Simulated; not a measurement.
# H₃O (doublet): one geometry, many settings at distance O1–H3 along a hydrogen transfer = 0.960 Å

Aim: run H₃O (doublet) at one geometry under a spread of methods and options, and see what each costs and gives.

Program: an electronic-structure code, Gaussian basis. Level of theory: the settings change from run to run. These are calculated values, not measurements.

4 further runs of the same task are left out: 4 that didn't finish.

## 1. The geometry

The geometry derives from fragments relaxed apart (PBE0/def2-TZVP) and kept rigid, so it is no stationary point. A hydrogen atom is moved between rigid fragments.

4 atoms, charge 0, spin multiplicity 2.

Atoms are counted from 1 here; the program's logs count them from 0.

Bond lengths: O1–H2 0.960 Å, O1–H3 0.960 Å. Angles: H2–O1–H3 105.1°.

## 2. BCCD(T) on UHF/def2-mTZVP

The input, in.yaml:

```yaml
crystal:
  periodic: [false, false, false]
  atoms:
    - {symbol: O, position_ang: [-0.153349, -0.049094, 0.000000]}
    - {symbol: H, position_ang: [-0.402659, 0.877481, 0.000000]}
    - {symbol: H, position_ang: [0.806180, -0.049094, 0.000000]}
    - {symbol: H, position_ang: [2.030651, -0.049094, 0.000000]}
basis:
  gaussian: {orbitals: def2-mTZVP, point_charges: [{charge: 0.50, position_ang: [4.726, -0.392, 0.632]}]}
magnetization: {spin_polarized: true, initial_magnetization: 1}
correlation: {method: bccd_t, electrons: outside_noble_gas}
```

Launch:

```sh
dft run in.yaml --threads 1 --pin off --events-out ev --progress --plain --max-ram 2393MiB
```

Log:

```text
Functional definition: HF
  name "HF"
  cite "Fock, Z. Phys. 61, 126 (1930) doi:10.1007/BF01340294"
  parent pbe
  exchange = exact_x
  correlation = 0
321 factors; integrals over basis functions are off by at most 1.2e-3 eV
mean field evaluation 1: about -2080.0054 eV, gradient 2.3e1 eV
mean field evaluation 2: about -2080.0070 eV, gradient 2.3e1 eV
mean field evaluation 4: about -2082.3874 eV, gradient 2.3e0 eV
mean field evaluation 8: about -2082.4648 eV, gradient 1.6e-1 eV
mean field evaluation 16: about -2082.4541 eV, gradient 6.3e-1 eV
mean field evaluation 32: about -2079.6104 eV, gradient 5.4e-2 eV
mean field evaluation 64: about -2079.6104 eV, gradient 9.3e-4 eV
mean field -2082.46547637 eV, -76.5291947109 hartree, gradient 2.5e-6 eV, S^2 0.755214; 2 other end points of the search recorded, 0 dependent functions left out
determinant -2082.46547637 eV, -76.5291947109 hartree, with singles and doubles -2088.46104004 eV, -76.7495276119 hartree
determinant -2079.61036630 eV, -76.4242713509 hartree, with singles and doubles -2084.85188532 eV, -76.6168936220 hartree
1 core orbitals not correlated: weight in the atoms' cores, before any rotation towards them, 1.000 or more for the frozen orbitals, at most 0.000 for the correlated occupied ones
reference -2082.46547637 eV, -76.5291947109 hartree; 5, 4 occupied and 27, 28 virtual orbitals, 321 factors
second order -5.80560112 eV of doubles, -0.00000000 eV of singles
cycle   1  -5.97764537 eV  change   -1.3e-1 eV  update   1.2e-2
cycle   2  -5.98826917 eV  change   -1.1e-2 eV  update   2.8e-3
cycle   3  -5.98760423 eV  change    6.6e-4 eV  update   1.2e-3
cycle   4  -5.98754975 eV  change    5.4e-5 eV  update   3.7e-4
cycle   5  -5.98749556 eV  change    5.4e-5 eV  update   2.0e-4
cycle   6  -5.98749235 eV  change    3.2e-6 eV  update   9.2e-5
cycle   7  -5.98752637 eV  change   -3.4e-5 eV  update   3.6e-5
cycle   8  -5.98754166 eV  change   -1.5e-5 eV  update   1.0e-5
cycle   9  -5.98754022 eV  change    1.4e-6 eV  update   3.4e-6
perturbative correction -0.15740853 eV, -0.0057846568 hartree
Total energy: -2088.61042512 eV, -76.7550174121 hartree
```

Run time: 0.69 s. Hardware: 1 thread of Arm Neoverse V1, shared host.

From the report: ⟨S²⟩ of the determinant 0.755 (pure doublet: 0.75); correlation -6.1449 eV; largest double amplitude 0.04.

## 3. MP2 on UHF/6-31G

in.yaml, as its differences from that of step 2:

```diff
@@ -8,4 +8,7 @@
 basis:
-  gaussian: {orbitals: def2-mTZVP, point_charges: [{charge: 0.50, position_ang: [4.726, -0.392, 0.632]}]}
+  gaussian: {orbitals: 6-31G}
 magnetization: {spin_polarized: true, initial_magnetization: 1}
-correlation: {method: bccd_t, electrons: outside_noble_gas}
+hamiltonian: {pseudopotentials: {relativity: scalar}}
+correlation: {method: mp2, electrons: outside_noble_gas}
+accuracy: high
+output: {forces: true}
```

Launched as before.

Log:

```text
Functional definition: HF
  name "HF"
  cite "Fock, Z. Phys. 61, 126 (1930) doi:10.1007/BF01340294"
  parent pbe
  exchange = exact_x
  correlation = 0
278 factors; integrals over basis functions are off by at most 3.3e-9 eV
mean field evaluation 1: about -2079.8331 eV, gradient 2.1e1 eV
mean field evaluation 2: about -2079.8346 eV, gradient 2.1e1 eV
mean field evaluation 4: about -2081.9532 eV, gradient 2.0e0 eV
mean field evaluation 8: about -2082.0064 eV, gradient 1.9e-3 eV
mean field evaluation 16: about -2082.0064 eV, gradient 1.6e-8 eV
mean field -2082.00635213 eV, -76.5123222063 hartree, gradient 1.6e-8 eV, S^2 0.755182; 0 other end points of the search recorded, 0 dependent functions left out
1 core orbitals not correlated: weight in the atoms' cores, before any rotation towards them, 1.000 or more for the frozen orbitals, at most 0.000 for the correlated occupied ones
reference -2082.00635213 eV, -76.5123222063 hartree; 5, 4 occupied and 9, 10 virtual orbitals, 278 factors
second order -3.51440756 eV of doubles, -0.00000000 eV of singles
the calculation of the forces begins
Total energy: -2085.52075970 eV, -76.6414743021 hartree
Relativity: scalar
Atom 0 at    -0.153349    -0.049094     0.000000 Å, force    -1.217228    -0.381235    -0.000000 eV/Å
Atom 1 at    -0.402659     0.877481     0.000000 Å, force    -0.704047     0.857363    -0.000000 eV/Å
Atom 2 at     0.806180    -0.049094     0.000000 Å, force     0.560374    -0.491035     0.000000 eV/Å
Atom 3 at     2.030651    -0.049094     0.000000 Å, force     1.360901     0.014908     0.000000 eV/Å
Dipole moment:     0.307672     0.415394    -0.000000 e Å
```

Run time: 0.15 s. Hardware: 1 thread of Arm Neoverse V1, shared host.

From the report: ⟨S²⟩ of the determinant 0.755 (pure doublet: 0.75).

## 4. CASCI(5,4)/6-31G

The input, in.yaml:

```yaml
crystal:
  periodic: [false, false, false]
  atoms:
    - {symbol: O, position_ang: [-0.153349, -0.049094, 0.000000]}
    - {symbol: H, position_ang: [-0.402659, 0.877481, 0.000000]}
    - {symbol: H, position_ang: [0.806180, -0.049094, 0.000000]}
    - {symbol: H, position_ang: [2.030651, -0.049094, 0.000000]}
basis:
  gaussian: {orbitals: 6-31G, fitting: {mean_field: def2-universal-jkfit}}
magnetization: {spin_polarized: false, initial_magnetization: 1}
hamiltonian: {pseudopotentials: {relativity: none}}
correlation: {active_space: {window: {electrons: 5, orbitals: 4}, fixed_orbitals: true, states: [{multiplicity: 2, weights: [0.5, 0.5, 1]}]}}
```

Launched as before.

Log:

```text
Functional definition: HF
  name "HF"
  cite "Fock, Z. Phys. 61, 126 (1930) doi:10.1007/BF01340294"
  parent pbe
  exchange = exact_x
  correlation = 0
131 factors; integrals over basis functions are off by at most 9.5e-2 eV
mean field evaluation 1: about -2078.4901 eV, gradient 2.9e1 eV
mean field evaluation 2: about -2079.8142 eV, gradient 1.9e1 eV
mean field evaluation 4: about -2080.6364 eV, gradient 4.3e-1 eV
mean field evaluation 8: about -2080.6377 eV, gradient 1.4e-6 eV
mean field -2080.63771678 eV, -76.4620257846 hartree, gradient 1.4e-6 eV, S^2 0.750000; 0 other end points of the search recorded, 0 dependent functions left out
reference -2080.63771678 eV, -76.4620257846 hartree; 6, 5 occupied and 9, 10 virtual orbitals, 131 factors
state -2080.65941901 eV, -76.4628233268 hartree
state -2073.28556850 eV, -76.1918393188 hartree
state -2071.25266036 eV, -76.1171313228 hartree
Total energy: -2074.11257706 eV, -76.2222313228 hartree
```

Wall time 0.06 s (1 thread of Arm Neoverse V1, shared host).

From the report: 12 determinants; active occupations (of the averaged states) 1.75, 1.66, 1.50, 0.09.

## 5. CASSCF(1,9)/6-31G

The input, in.yaml:

```yaml
crystal:
  periodic: [false, false, false]
  atoms:
    - {symbol: O, position_ang: [-0.153349, -0.049094, 0.000000]}
    - {symbol: H, position_ang: [-0.402659, 0.877481, 0.000000]}
    - {symbol: H, position_ang: [0.806180, -0.049094, 0.000000]}
    - {symbol: H, position_ang: [2.030651, -0.049094, 0.000000]}
basis:
  gaussian: {orbitals: 6-31G}
magnetization: {spin_polarized: false, initial_magnetization: 1}
correlation: {active_space: {window: {electrons: 1, orbitals: 9}}}
output: {forces: true}
```

Launched as before.

Log:

```text
Functional definition: HF
  name "HF"
  cite "Fock, Z. Phys. 61, 126 (1930) doi:10.1007/BF01340294"
  parent pbe
  exchange = exact_x
  correlation = 0
171 factors; integrals over basis functions are off by at most 4.0e-4 eV
mean field evaluation 1: about -2078.4895 eV, gradient 2.9e1 eV
mean field evaluation 2: about -2078.4902 eV, gradient 2.9e1 eV
mean field evaluation 4: about -2080.5928 eV, gradient 2.6e0 eV
mean field evaluation 8: about -2080.6380 eV, gradient 8.8e-2 eV
mean field -2080.63806628 eV, -76.4620386286 hartree, gradient 1.5e-6 eV, S^2 0.750000; 0 other end points of the search recorded, 0 dependent functions left out
reference -2080.63806628 eV, -76.4620386286 hartree; 6, 5 occupied and 9, 10 virtual orbitals, 171 factors
state -2080.63806628 eV, -76.4620386286 hartree
the calculation of the forces begins
Total energy: -2080.63806628 eV, -76.4620386286 hartree
Atom 0 at    -0.153349    -0.049094     0.000000 Å, force    -0.052798     0.961809     0.000000 eV/Å
Atom 1 at    -0.402659     0.877481     0.000000 Å, force    -0.492560    -0.397031     0.000000 eV/Å
Atom 2 at     0.806180    -0.049094     0.000000 Å, force    -1.084196    -0.553788    -0.000000 eV/Å
Atom 3 at     2.030651    -0.049094     0.000000 Å, force     1.629554    -0.010990     0.000000 eV/Å
Dipole moment:     0.336448     0.431019     0.000000 e Å
```

Run time: 0.3 s. Hardware: 1 thread of Arm Neoverse V1, shared host.

From the report: 9 determinants; active occupations 1.00, 0.00, 0.00, 0.00, 0.00, 0.00, 0.00, 0.00, 0.00. With so small a space the active step adds no correlation: the energy is the mean field's.

## 6. CASSCF(9,7)/6-31G

in.yaml, as its differences from that of step 5:

```diff
@@ -8,5 +8,5 @@
 basis:
-  gaussian: {orbitals: 6-31G}
+  gaussian: {orbitals: 6-31G, fitting: {mean_field: def2-universal-jkfit}}
 magnetization: {spin_polarized: false, initial_magnetization: 1}
-correlation: {active_space: {window: {electrons: 1, orbitals: 9}}}
+correlation: {active_space: {window: {electrons: 9, orbitals: 7}, states: [{multiplicity: 2, weights: [1, 0.5]}], root: 1}}
 output: {forces: true}
```

The command is unchanged.

Log:

```text
Functional definition: HF
  name "HF"
  cite "Fock, Z. Phys. 61, 126 (1930) doi:10.1007/BF01340294"
  parent pbe
  exchange = exact_x
  correlation = 0
131 factors; integrals over basis functions are off by at most 9.5e-2 eV
mean field evaluation 1: about -2078.4901 eV, gradient 2.9e1 eV
mean field evaluation 2: about -2079.8142 eV, gradient 1.9e1 eV
mean field evaluation 4: about -2080.6364 eV, gradient 4.3e-1 eV
mean field -2080.63771678 eV, -76.4620257846 hartree, gradient 1.4e-6 eV, S^2 0.750000; 0 other end points of the search recorded, 0 dependent functions left out
reference -2080.63771678 eV, -76.4620257846 hartree; 6, 5 occupied and 9, 10 virtual orbitals, 131 factors
state -2081.98641073 eV, -76.5115893734 hartree
state -2077.89021484 eV, -76.3610569507 hartree
the calculation of the forces begins
Total energy: -2077.89021484 eV, -76.3610569507 hartree
Atom 0 at    -0.153349    -0.049094     0.000000 Å, force    -9.440685    -1.508605     0.000000 eV/Å
Atom 1 at    -0.402659     0.877481     0.000000 Å, force    -0.926522     2.158084    -0.000000 eV/Å
Atom 2 at     0.806180    -0.049094     0.000000 Å, force    11.557704    -0.896714    -0.000000 eV/Å
Atom 3 at     2.030651    -0.049094     0.000000 Å, force    -1.190496     0.247236    -0.000000 eV/Å
Dipole moment:    -1.068987     0.447328     0.000000 e Å
```

It took 0.72 s on 1 thread of Arm Neoverse V1, shared host.

From the report: 735 determinants; active occupations (of the averaged states) 2.00, 1.98, 1.97, 1.67, 1.31, 0.04, 0.03.

## 7. CCSD on ROHF/def2-mTZVP

The input, in.yaml:

```yaml
crystal:
  periodic: [false, false, false]
  atoms:
    - {symbol: O, position_ang: [-0.153349, -0.049094, 0.000000]}
    - {symbol: H, position_ang: [-0.402659, 0.877481, 0.000000]}
    - {symbol: H, position_ang: [0.806180, -0.049094, 0.000000]}
    - {symbol: H, position_ang: [2.030651, -0.049094, 0.000000]}
basis:
  gaussian: {orbitals: def2-mTZVP}
magnetization: {spin_polarized: false, initial_magnetization: 1}
correlation: {method: ccsd, electrons: all}
```

Launched as before.

Log:

```text
Functional definition: HF
  name "HF"
  cite "Fock, Z. Phys. 61, 126 (1930) doi:10.1007/BF01340294"
  parent pbe
  exchange = exact_x
  correlation = 0
321 factors; integrals over basis functions are off by at most 1.2e-3 eV
mean field evaluation 1: about -2079.9288 eV, gradient 3.3e1 eV
mean field evaluation 2: about -2079.9304 eV, gradient 3.3e1 eV
mean field evaluation 4: about -2082.4402 eV, gradient 2.9e0 eV
mean field evaluation 8: about -2082.5044 eV, gradient 1.3e-1 eV
mean field evaluation 16: about -2082.5004 eV, gradient 5.7e-1 eV
mean field -2082.50446448 eV, -76.5306274975 hartree, gradient 2.7e-6 eV, S^2 0.750000; 0 other end points of the search recorded, 0 dependent functions left out
mean field evaluation 32: about -2081.6611 eV, gradient 1.6e1 eV
reference -2082.50446448 eV, -76.5306274975 hartree; 6, 5 occupied and 27, 28 virtual orbitals, 321 factors
second order -6.27488764 eV of doubles, -0.01741845 eV of singles
cycle   1  -6.31514166 eV  change   -2.2e-2 eV  update   4.9e-2
cycle   2  -6.45677865 eV  change   -1.4e-1 eV  update   1.5e-2
cycle   3  -6.49212311 eV  change   -3.5e-2 eV  update   8.6e-3
cycle   4  -6.49009207 eV  change    2.0e-3 eV  update   3.3e-3
cycle   5  -6.49113448 eV  change   -1.0e-3 eV  update   1.7e-3
cycle   6  -6.49139723 eV  change   -2.6e-4 eV  update   4.6e-4
cycle   7  -6.49133624 eV  change    6.1e-5 eV  update   1.6e-4
cycle   8  -6.49135403 eV  change   -1.8e-5 eV  update   5.6e-5
cycle   9  -6.49135294 eV  change    1.1e-6 eV  update   2.1e-5
cycle  10  -6.49134910 eV  change    3.8e-6 eV  update   7.1e-6
Total energy: -2088.99581358 eV, -76.7691801769 hartree
```

It took 0.51 s on 1 thread of Arm Neoverse V1, shared host.

From the report: correlation -6.4913 eV; T1 0.014; largest double amplitude 0.04.

## 8. BCCD on UHF/6-31G

in.yaml, as its differences from that of step 7:

```diff
@@ -8,4 +8,7 @@
 basis:
-  gaussian: {orbitals: def2-mTZVP}
-magnetization: {spin_polarized: false, initial_magnetization: 1}
-correlation: {method: ccsd, electrons: all}
+  gaussian: {orbitals: 6-31G}
+magnetization: {spin_polarized: true, initial_magnetization: 1}
+hamiltonian: {pseudopotentials: {relativity: none}}
+correlation: {method: bccd, electrons: all}
+accuracy: high
+scf: {lower_state_search: light}
```

Launched as before.

Log:

```text
Functional definition: HF
  name "HF"
  cite "Fock, Z. Phys. 61, 126 (1930) doi:10.1007/BF01340294"
  parent pbe
  exchange = exact_x
  correlation = 0
278 factors; integrals over basis functions are off by at most 7.2e-9 eV
mean field evaluation 1: about -2078.5068 eV, gradient 2.1e1 eV
mean field evaluation 2: about -2078.5084 eV, gradient 2.1e1 eV
mean field evaluation 4: about -2080.6256 eV, gradient 2.0e0 eV
mean field evaluation 8: about -2080.6787 eV, gradient 1.9e-3 eV
mean field evaluation 16: about -2078.5071 eV, gradient 2.1e1 eV
mean field evaluation 32: about -2077.0345 eV, gradient 1.7e-3 eV
mean field -2080.67873902 eV, -76.4635333243 hartree, gradient 1.6e-8 eV, S^2 0.755149; 0 other end points of the search recorded, 0 dependent functions left out
reference -2080.67873902 eV, -76.4635333243 hartree; 6, 5 occupied and 9, 10 virtual orbitals, 278 factors
second order -3.54234214 eV of doubles, -0.00000000 eV of singles
cycle   1  -3.60748212 eV  change   -6.5e-2 eV  update   3.8e-2
cycle   2  -3.70736811 eV  change   -1.0e-1 eV  update   1.3e-2
cycle   3  -3.73007255 eV  change   -2.3e-2 eV  update   6.6e-3
cycle   4  -3.73093341 eV  change   -8.6e-4 eV  update   2.8e-3
cycle   5  -3.73018773 eV  change    7.5e-4 eV  update   1.5e-3
cycle   6  -3.72996882 eV  change    2.2e-4 eV  update   5.3e-4
cycle   7  -3.72996209 eV  change    6.7e-6 eV  update   1.4e-4
cycle   8  -3.72998972 eV  change   -2.8e-5 eV  update   5.4e-5
cycle   9  -3.72999044 eV  change   -7.2e-7 eV  update   1.5e-5
cycle  10  -3.72998944 eV  change    1.0e-6 eV  update   5.4e-6
cycle  11  -3.72998971 eV  change   -2.6e-7 eV  update   2.0e-6
cycle  12  -3.72998927 eV  change    4.4e-7 eV  update   7.0e-7
cycle  13  -3.72998898 eV  change    3.0e-7 eV  update   2.6e-7
cycle  14  -3.72998891 eV  change    6.3e-8 eV  update   1.0e-7
cycle  15  -3.72998891 eV  change   -1.5e-9 eV  update   4.0e-8
cycle  16  -3.72998892 eV  change   -1.0e-8 eV  update   1.8e-8
cycle  17  -3.72998892 eV  change  -2.3e-11 eV  update   1.1e-8
cycle  18  -3.72998856 eV  change    3.6e-7 eV  update   4.5e-8
cycle  19  -3.72998853 eV  change    2.9e-8 eV  update   1.3e-8
cycle  20  -3.72998852 eV  change    1.4e-8 eV  update   3.9e-9
cycle  21  -3.72998852 eV  change    1.7e-9 eV  update   1.3e-9
cycle  22  -3.72998852 eV  change   3.3e-11 eV  update  5.5e-10
Total energy: -2084.40872754 eV, -76.6006078741 hartree
```

Wall time 0.45 s (1 thread of Arm Neoverse V1, shared host).

From the report: ⟨S²⟩ of the determinant 0.755 (pure doublet: 0.75); correlation -3.7300 eV; largest double amplitude 0.05.

## 9. CCSDT(Q)/6-31G

in.yaml, as its differences from that of step 8:

```diff
@@ -10,5 +10,5 @@
 magnetization: {spin_polarized: true, initial_magnetization: 1}
-hamiltonian: {pseudopotentials: {relativity: none}}
-correlation: {method: bccd, electrons: all}
+hamiltonian: {xc: {name: PBE}}
+correlation: {method: ccsdt_q, electrons: all}
 accuracy: high
-scf: {lower_state_search: light}
+output: {forces: true}
```

Launched as before.

Log:

```text
Functional definition: PBE
  name "PBE"
  cite "Perdew, Burke & Ernzerhof, Phys. Rev. Lett. 77, 3865 (1996) doi:10.1103/PhysRevLett.77.3865"
  parent pbe
  parameter kappa = 0.804
  parameter beta = 0.06672455060314922
  exchange = pbe_x(kappa = kappa, mu = beta*pi^2/3)
  correlation = pbe_c(beta = beta)
278 factors; integrals over basis functions are off by at most 7.2e-9 eV
mean field evaluation 1: about -2084.7561 eV, gradient 3.7e1 eV
mean field evaluation 2: about -2084.7437 eV, gradient 3.7e1 eV
mean field evaluation 4: about -2089.1346 eV, gradient 8.4e0 eV
mean field evaluation 8: about -2089.5554 eV, gradient 3.1e-2 eV
mean field evaluation 16: about -2089.5554 eV, gradient 4.7e-7 eV
mean field evaluation 32: about -2061.8981 eV, gradient 1.9e1 eV
mean field -2089.55538718 eV, -76.7897441275 hartree, gradient 7.4e-9 eV, S^2 0.751789; 1 other end points of the search recorded, 0 dependent functions left out
reference -2080.40115434 eV, -76.4533322756 hartree; 6, 5 occupied and 9, 10 virtual orbitals, 278 factors
second order -3.71355412 eV of doubles, -0.18497333 eV of singles
cycle   1  -3.85828955 eV  change    4.1e-2 eV  update   4.3e-2
cycle   2  -3.97840841 eV  change   -1.2e-1 eV  update   2.2e-2
cycle   3  -4.04760760 eV  change   -6.9e-2 eV  update   8.8e-3
cycle   4  -4.04710123 eV  change    5.1e-4 eV  update   2.9e-3
cycle   5  -4.04565933 eV  change    1.4e-3 eV  update   1.3e-3
cycle   6  -4.04554283 eV  change    1.2e-4 eV  update   5.4e-4
cycle   7  -4.04567403 eV  change   -1.3e-4 eV  update   2.2e-4
cycle   8  -4.04567150 eV  change    2.5e-6 eV  update   7.9e-5
cycle   9  -4.04564857 eV  change    2.3e-5 eV  update   3.3e-5
cycle  10  -4.04563890 eV  change    9.7e-6 eV  update   1.2e-5
cycle  11  -4.04564809 eV  change   -9.2e-6 eV  update   5.7e-6
cycle  12  -4.04564573 eV  change    2.4e-6 eV  update   2.7e-6
cycle  13  -4.04564622 eV  change   -4.8e-7 eV  update   1.3e-6
cycle  14  -4.04564594 eV  change    2.8e-7 eV  update   5.1e-7
cycle  15  -4.04564581 eV  change    1.3e-7 eV  update   2.1e-7
cycle  16  -4.04564591 eV  change   -9.5e-8 eV  update   7.2e-8
cycle  17  -4.04564590 eV  change    4.1e-9 eV  update   2.9e-8
cycle  18  -4.04564591 eV  change   -7.3e-9 eV  update   1.4e-8
cycle  19  -4.04564590 eV  change    1.2e-8 eV  update   1.1e-8
cycle  20  -4.04564590 eV  change   9.2e-10 eV  update   4.3e-9
cycle  21  -4.04564590 eV  change   1.9e-10 eV  update   1.9e-9
cycle  22  -4.04564590 eV  change   4.0e-10 eV  update  7.6e-10
perturbative correction -0.01318634 eV, -0.0004845890 hartree
the calculation of the forces begins
Total energy: -2084.45998658 eV, -76.6024916090 hartree
Atom 0 at    -0.153349    -0.049094     0.000000 Å, force    -1.410431    -0.492712    -0.000000 eV/Å
Atom 1 at    -0.402659     0.877481     0.000000 Å, force    -0.720653     0.967386     0.000000 eV/Å
Atom 2 at     0.806180    -0.049094     0.000000 Å, force     0.846792    -0.498279     0.000000 eV/Å
Atom 3 at     2.030651    -0.049094     0.000000 Å, force     1.284293     0.023605     0.000000 eV/Å
Dipole moment:     0.294998     0.411624     0.000000 e Å
```

Wall time 14 s (1 thread of Arm Neoverse V1, shared host).

From the report: ⟨S²⟩ of the determinant 0.752 (pure doublet: 0.75); correlation -4.0588 eV; T1 0.022; largest double amplitude 0.05. The orbitals are Kohn-Sham ones, so correlation energy and T1 don't compare with those on Hartree-Fock orbitals.

## 10. The runs in one table

Where basis and cores are those of an earlier FCI/6-31G run (-2084.4341 eV), and the state is the same kind, the miss against it is given.

| level | correlated | functions | energy (eV) | from FCI (meV) | time |
| --- | --- | --- | --- | --- | --- |
| BCCD(T) on UHF/def2-mTZVP (beside a point charge) | outside noble gas | 33 | -2088.6104 |  | 0.69 s |
| MP2 on UHF/6-31G (relativity set) | outside noble gas | 15 | -2085.5208 |  | 0.15 s |
| CASCI(5,4)/6-31G (mean of several states) |  | 15 | -2074.1126 |  | 0.06 s |
| CASSCF(1,9)/6-31G |  | 15 | -2080.6381 | 3796.0 | 0.3 s |
| CASSCF(9,7)/6-31G (excited root 1 of an average) |  | 15 | -2077.8902 |  | 0.72 s |
| CCSD on ROHF/def2-mTZVP | all | 33 | -2088.9958 |  | 0.51 s |
| BCCD on UHF/6-31G | all | 15 | -2084.4087 |  | 0.45 s |
| CCSDT(Q)/6-31G (on PBE orbitals) | all | 15 | -2084.4600 |  | 14 s |

## 11. What came out

```
quantity                                              value
    runs                                                  8
quickest  CASCI(5,4)/6-31G (mean of several states), 0.06 s
 slowest             CCSDT(Q)/6-31G (on PBE orbitals), 14 s
```

Total energies in different bases, with other cores or another treatment of relativity can't be set against each other. CCSDT(Q)/6-31G (on PBE orbitals) took 234 times as long as CASCI(5,4)/6-31G (mean of several states); the jobs differ in more than the method. Hartree-Fock, CASSCF and CASCI lack dynamic correlation by design.
